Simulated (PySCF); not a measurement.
**CO2 (carbon dioxide): TPSS/cc-pVTZ**

Aim: the vertical ionisation energy of CO2 (carbon dioxide) at TPSS/cc-pVTZ, from 2 runs. 

The calculation is run with PySCF 2.14.0.

1 further run of the same task is left out (set aside as unsound or not needed).

**Experimental background.**

NIST CCCBDB quotes, for the gas: vertical ionisation energy 13.78 eV.

The results are compared with them further down.

**1. The molecule**

CO2: 3 atoms, total charge 0, spin state singlet. As SMILES, `O=C=O`. Geometry: relaxed at PBE0-D4/def2-TZVP.

Bond lengths: O1–C2 1.157 Å, C2–O3 1.157 Å. Angles: O1–C2–O3 180.0°.

**2. A single-point energy at TPSS/cc-pVTZ**

Contents of run.py:

```python
from pyscf import gto, dft

mol = gto.M(
    atom=[
    ('O', (0.371620, -1.091900, 0.088230)),
    ('C', (0.000120, 0.000050, 0.000070)),
    ('O', (-0.371750, 1.091850, -0.088290)),
],
    spin=0,
    max_memory=1860,
    verbose=4,
    charge=0,
    basis='cc-pvtz',
)

calc0 = dft.RKS(mol)
calc0.xc = 'tpss'
calc0.conv_tol = 1e-10
calc0.grids.level = 5
calc0.kernel()
if not calc0.converged:
    calc0 = calc0.newton().run(calc0.mo_coeff, calc0.mo_occ)

e_tot = calc0.e_tot
print('Final energy', e_tot)
```

The run is started by

```sh
OMP_NUM_THREADS=1 python run.py
```

The program printed:

```text
PySCF version 2.14.0

[INPUT] num. atoms = 3
[INPUT] num. electrons = 22
[INPUT] charge = 0
[INPUT] spin (= nelec alpha-beta = 2S) = 0
[INPUT] symmetry False subgroup None
[INPUT] Mole.unit = angstrom
[INPUT] Symbol           X                Y                Z      unit          X                Y                Z       unit  Magmom
[INPUT]  1 O      0.371620000000  -1.091900000000   0.088230000000 AA    0.702260022411  -2.063391955413   0.166730535970 Bohr   0.0
[INPUT]  2 C      0.000120000000   0.000050000000   0.000070000000 AA    0.000226767135   0.000094486306   0.000132280829 Bohr   0.0
[INPUT]  3 O     -0.371750000000   1.091850000000  -0.088290000000 AA   -0.702505686807   2.063297469106  -0.166843919538 Bohr   0.0

nuclear repulsion = 58.5547118769778
number of shells = 27
number of NR pGTOs = 126
number of NR cGTOs = 90
basis = cc-pvtz
ecp = {}

******** <class 'pyscf.dft.rks.RKS'> ********
method = RKS
initial guess = minao
damping factor = 0
level_shift factor = 0
DIIS = <class 'pyscf.scf.diis.CDIIS'>
diis_start_cycle = 1
diis_space = 8
diis_damp = 0
SCF conv_tol = 1e-10
SCF conv_tol_grad = None
SCF max_cycles = 50
direct_scf = True
direct_scf_tol = 1e-13
XC library pyscf.dft.libxc version 7.0.0
    S. Lehtola, C. Steigemann, M. J.T. Oliveira, and M. A.L. Marques.,  SoftwareX 7, 1–5 (2018)
XC functionals = tpss
    J. Tao, J. P. Perdew, V. N. Staroverov, and G. E. Scuseria.,  Phys. Rev. Lett. 91, 146401 (2003)
    J. Tao, J. P. Perdew, V. N. Staroverov, and G. E. Scuseria.,  Phys. Rev. Lett. 91, 146401 (2003)
radial grids:
    Treutler-Ahlrichs [JCP 102, 346 (1995); DOI:10.1063/1.469408] (M4) radial grids

becke partition: Becke, JCP 88, 2547 (1988); DOI:10.1063/1.454033
pruning grids: <function nwchem_prune>
grids dens level: 5
symmetrized grids: False
atomic radii adjust function: <function treutler_atomic_radii_adjust>
small_rho_cutoff = 0
Set gradient conv threshold to 1e-05
Initial guess from minao.
tot grids = 128936
init E= -189.183606547537
  HOMO = -0.414168192479232  LUMO = -0.025752511264593  gap/eV = 10.56933
cycle= 1 E= -188.533688921204  delta_E= 0.65  |g|= 0.949  |ddm|=  1.7
  HOMO = -0.215364295585865  LUMO = 0.0346877506418475  gap/eV = 6.80426
cycle= 2 E= -188.032140254086  delta_E= 0.502  |g|= 1.93  |ddm|= 1.03
  HOMO = -0.318654819809096  LUMO = 0.0230976197202543  gap/eV = 9.29956
cycle= 3 E= -188.682638788343  delta_E= -0.65  |g|= 0.0964  |ddm|= 0.72
  HOMO = -0.336633823567536  LUMO = -0.000805085947559278  gap/eV = 9.13837
cycle= 4 E= -188.684450559926  delta_E= -0.00181  |g|= 0.0302  |ddm|= 0.0775
  HOMO = -0.331989297483321  LUMO = 0.00445226877642454  gap/eV = 9.15504
cycle= 5 E= -188.684628461168  delta_E= -0.000178  |g|= 0.00253  |ddm|= 0.0166
  HOMO = -0.331984540162191  LUMO = 0.00461278993405669  gap/eV = 9.15928
cycle= 6 E= -188.684629398837  delta_E= -9.38e-07  |g|= 0.000431  |ddm|= 0.00092
  HOMO = -0.331991739946229  LUMO = 0.00461420600830595  gap/eV = 9.15951
cycle= 7 E= -188.684629311332  delta_E= 8.75e-08  |g|= 0.000805  |ddm|= 0.000468
  HOMO = -0.331992119720498  LUMO = 0.00461436304221898  gap/eV = 9.15953
cycle= 8 E= -188.684629431711  delta_E= -1.2e-07  |g|= 9.55e-06  |ddm|= 0.000339
  HOMO = -0.331991735785007  LUMO = 0.00461489035834139  gap/eV = 9.15953
cycle= 9 E= -188.684629431725  delta_E= -1.36e-11  |g|= 1.72e-06  |ddm|= 3.21e-06
  HOMO = -0.33199196127496  LUMO = 0.00461494950741337  gap/eV = 9.15954
Extra cycle  E= -188.684629431722  delta_E= 2.39e-12  |g|= 3.86e-06  |ddm|= 2e-06
converged SCF energy = -188.684629431722
Final energy -188.68462943172236
```

Run time: 16 s. Hardware: 1 thread of Arm Neoverse V1, shared host; peak memory 0.46 GiB.

**3. The doublet cation, same level**

Contents of mol.xyz:

```xyz
3

O      0.371620    -1.091900     0.088230
C      0.000120     0.000050     0.000070
O     -0.371750     1.091850    -0.088290
```

Contents of calc.py:

```python
from pyscf import gto, dft

mol = gto.M(
    atom='mol.xyz',
    basis='cc-pvtz',
    spin=1,
    charge=1,
    verbose=4,
    max_memory=1860,
)

calc0 = dft.UKS(mol)
calc0.xc = 'tpss'
calc0.conv_tol = 1e-10
calc0.grids.level = 5
calc0.kernel()
if not calc0.converged:
    calc0 = calc0.newton().run(calc0.mo_coeff, calc0.mo_occ)

e_final = calc0.e_tot
print(f'total energy: {e_final:.8f} hartree')
```

The run is started by

```sh
OMP_NUM_THREADS=1 python calc.py
```

The program printed:

```text
PySCF version 2.14.0

[INPUT] num. atoms = 3
[INPUT] num. electrons = 21
[INPUT] charge = 1
[INPUT] spin (= nelec alpha-beta = 2S) = 1
[INPUT] symmetry False subgroup None
[INPUT] Mole.unit = angstrom
[INPUT] Symbol           X                Y                Z      unit          X                Y                Z       unit  Magmom
[INPUT]  1 O      0.371620000000  -1.091900000000   0.088230000000 AA    0.702260022411  -2.063391955413   0.166730535970 Bohr   0.0
[INPUT]  2 C      0.000120000000   0.000050000000   0.000070000000 AA    0.000226767135   0.000094486306   0.000132280829 Bohr   0.0
[INPUT]  3 O     -0.371750000000   1.091850000000  -0.088290000000 AA   -0.702505686807   2.063297469106  -0.166843919538 Bohr   0.0

nuclear repulsion = 58.5547118769778
number of shells = 27
number of NR pGTOs = 126
number of NR cGTOs = 90
basis = cc-pvtz
ecp = {}

[... 34 lines left out ...]
WARN: beta  nocc = 10  HOMO -0.414168245287284 >= LUMO -0.414168192479232
[... 46 lines left out ...]
converged SCF energy = -188.187068339338  <S^2> = 0.76580337  2S+1 = 2.0157414
total energy: -188.18706834 hartree
```

Wall time 36 s (1 thread of Arm Neoverse V1, shared host); peak memory 0.48 GiB.

**4. What came out**

At TPSS/cc-pVTZ:

| quantity | value |
| --- | --- |
| singlet CO2: total energy | -188.68463 Eh |
| singlet CO2: dipole moment | 0.00 D |
| singlet CO2: HOMO energy | -9.03 eV |
| singlet CO2: LUMO energy | 0.13 eV |
| singlet CO2: HOMO–LUMO gap | 9.16 eV |
| doublet cation: total energy | -188.18707 Eh |
| doublet cation: HOMO energy (highest over α and β) | -18.86 eV |
| doublet cation: LUMO energy (lowest over α and β) | -18.03 eV |
| doublet cation: ⟨S²⟩ | 0.766 |
| vertical ionisation energy (to the doublet cation) | 13.539 eV |

Removing an electron at fixed nuclei costs 13.54 eV (1306 kJ/mol). −ε(HOMO) before ionisation, 9.03 eV, is 4.51 eV below this ionisation energy. The measured vertical value is 13.78 eV (NIST CCCBDB): this level is 0.24 eV (1.7 %) too low. Mulliken charges (doublet cation) run from +0.25 on O1 to +0.50 on C2.
